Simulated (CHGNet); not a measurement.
Rock-salt SrSe

These are the machine-learned potential CHGNet-r²SCAN (trained on r²SCAN data) values and carry that method's errors.

Cell (relaxed at this level):

```xyz
2
Lattice="0.0000 3.1381 3.1381 3.1381 0.0000 3.1381 3.1381 3.1381 0.0000" Properties=species:S:1:pos:R:3 pbc="T T T"
Sr     0.0000     0.0000     0.0000
Se     3.1381     3.1381     3.1381
```

```
Quantity                                Value
------------------------------  -------------
equilibrium lattice constant a        6.276 Å
volume per atom                 30.90 Å³/atom
```

Measured, for comparison: lattice constant a 6.234 Å, equilibrium volume per atom 30.28 Å³/atom (room temperature, no zero-point or thermal correction; as tabulated in Lucero et al. (2012), arXiv:1111.4515). Computed (rounded) less measured: lattice constant a +0.7 %, equilibrium volume per atom +2.0 %.

A machine-learned potential is trained on density-functional data: it inherits that level's misses and adds fitting errors of its own.
